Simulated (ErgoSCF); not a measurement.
# CH4O (methanol) at USVWN3(Ergo)/6-31G(d) (Cartesian functions)

What is the vertical singlet–triplet gap of CH4O (methanol) at USVWN3(Ergo)/6-31G* (Cartesian functions)? 

The results are computed with ErgoSCF 3.8.

4 further runs of the same task are left out: 2 that didn't finish, 2 set aside as unsound or not needed.

**What was measured.**

From NIST CCCBDB, for the gas: dipole moment 1.7 D.

How close the calculation comes is told below.

**1. The system as given**

CH4O has 6 atoms, charge 0, and is taken as a singlet. SMILES: `CO`. The coordinates come from a PBE0-D4/def2-TZVP relaxation.

Bond lengths: C1–O2 1.409 Å, C1–H3 1.090 Å, C1–H4 1.097 Å, C1–H5 1.097 Å, O2–H6 0.959 Å. Angles: C1–O2–H6 108.5°, O2–C1–H3 107.0°, O2–C1–H4 112.4°, O2–C1–H5 112.4°, H3–C1–H4 108.1°, H3–C1–H5 108.1°, H4–C1–H5 108.6°.

**2. The energy at USVWN3(Ergo)/6-31G(d) (Cartesian functions)**

File input.xyz:

```xyz
6
CH4O
C     -0.088400    -0.207400    -0.275700
O     -0.165000     0.316500     1.030100
H     -0.864700    -0.968400    -0.360900
H      0.878800    -0.683600    -0.479200
H     -0.272700     0.554400    -1.043400
H      0.512100     0.988500     1.129100
```

File input.ego:

```
# SVWN3 on CH4O
set_nthreads(1)
molecule "input.xyz"
tmpdir = "."
scf.output_mulliken_pop = 1
XC.type = "Turbo"
basis = "6-31Gs"
scf.force_unrestricted = 1
scf.max_number_of_iterations = 150
scf.starting_guess_disturbance = 0.02
use_6_d_functions = 1
scf.use_diagonalization = 1
scf.convergence_threshold = 1e-06
run "SVWN3"
```

On the command line:

```sh
$ ergo input.ego
```

Standard output:

```text
[...]
INMA  use_6_d_functions := 1
[...]
INSC Energy   1 =        -54.96449260103
[...]
INDE E_LUMO =          0.03162655384
[...]
INSC Energy  25 =       -115.12266834152  ( diff     -0.000000000026063 )
[...]
RESC CONVERGED after  25 iterations.
RESC FINAL ENERGY:       -115.12266834152
RESC FINAL <S2> =          0.00000000000
[...]
INSC SCF: dipole_moment_x [atomic units] =       0.45495554
INSC SCF: dipole_moment_y [atomic units] =       0.23293059
INSC SCF: dipole_moment_z [atomic units] =      -0.41274833
[...]
```

Wall time 5.7 s (1 thread of Arm Neoverse N1, shared host).

**3. The triplet, same level**

File geom.xyz:

```xyz
6
CH4O
C     -0.088400    -0.207400    -0.275700
O     -0.165000     0.316500     1.030100
H     -0.864700    -0.968400    -0.360900
H      0.878800    -0.683600    -0.479200
H     -0.272700     0.554400    -1.043400
H      0.512100     0.988500     1.129100
```

File run.inp:

```
set_nthreads(1)
molecule "geom.xyz"
scf.starting_guess_disturbance = 0.02
tmpdir = "."
XC.type = "Turbo"
scf.convergence_threshold = 1e-06
spin_polarization = 2
scf.use_diagonalization = 1
scf.max_number_of_iterations = 150
scf.output_mulliken_pop = 1
basis = "6-31Gs"
use_6_d_functions = 1
run "SVWN3"
```

On the command line:

```sh
$ ergo run.inp
```

Standard output:

```text
[...]
INMA  use_6_d_functions := 1
[...]
INSC Energy   1 =        -54.98443963488
[...]
INDE E_LUMO =         -0.29307894575
[...]
INSC Energy  32 =       -114.85331206345  ( diff     -0.000000000016598 )
[...]
RESC CONVERGED after  32 iterations.
RESC FINAL ENERGY:       -114.85331206345
RESC FINAL <S2> =          2.00142617154
[...]
INSC SCF: dipole_moment_x [atomic units] =      -0.21799399
INSC SCF: dipole_moment_y [atomic units] =      -0.53412379
INSC SCF: dipole_moment_z [atomic units] =      -0.73210177
[...]
```

It took 7.2 s on 1 thread of Arm Neoverse N1, shared host.

**4. What came out**

At USVWN3(Ergo)/6-31G* (Cartesian functions):

| quantity | value |
| --- | --- |
| singlet: total energy | -115.12267 Eh |
| singlet: dipole moment | 1.67 D |
| triplet: total energy | -114.85331 Eh |
| triplet: dipole moment | 2.37 D |
| triplet: ⟨S²⟩ | 2.001 |
| vertical energy of the triplet above the singlet | 7.330 eV |

What this shows: At this shape the triplet lies 7.33 eV (169 kcal/mol) above the singlet. Experiment gives 1.70 D for the dipole moment (NIST CCCBDB), so the computed value is 0.03 D (1.8 %) too low.
